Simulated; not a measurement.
MoSe$_{2}$ (P6_3/mmc): measured values beside static-lattice DFT from the program (plane waves, PAW), each functional on its own relaxed cell.

Basis and source of the measured values:
- a, c: room temperature; 300 K; as given in arXiv:1605.07067
- gap: bulk 2H; room temperature; as given in Carlos M. O. Bastos, Rafael Besse, Juarez L. F. Da Silva et al., Physical Review Materials (2019), arXiv:1903.08112

| quantity | measured | r²SCAN |
|---|---|---|
| a (Å) | 3.289 | ? |
| c (Å) | 12.927 | ? |
| gap (eV) | 1.09 | ? |

What belongs in the gaps?


- a (Å), r²SCAN: 3.320
- c (Å), r²SCAN: 13.643
- gap (eV), r²SCAN: 1.19

Where the basis is not the static lattice, differences also hold thermal and zero-point effects, which the calculations leave out.

Weakly bound layers, chains or molecules computed without a dispersion correction, so cells and soft constants are ill determined: MoSe2, P6_3/mmc (Mo on 2c, Se on 4f). The cell was relaxed under the symmetry of its start. Rows with no word on spin ran without spin polarisation. Spin–orbit coupling is left out wherever it is not named.

Potentials: the later of the program's two PAW sets.

The program is a plane-wave DFT code.
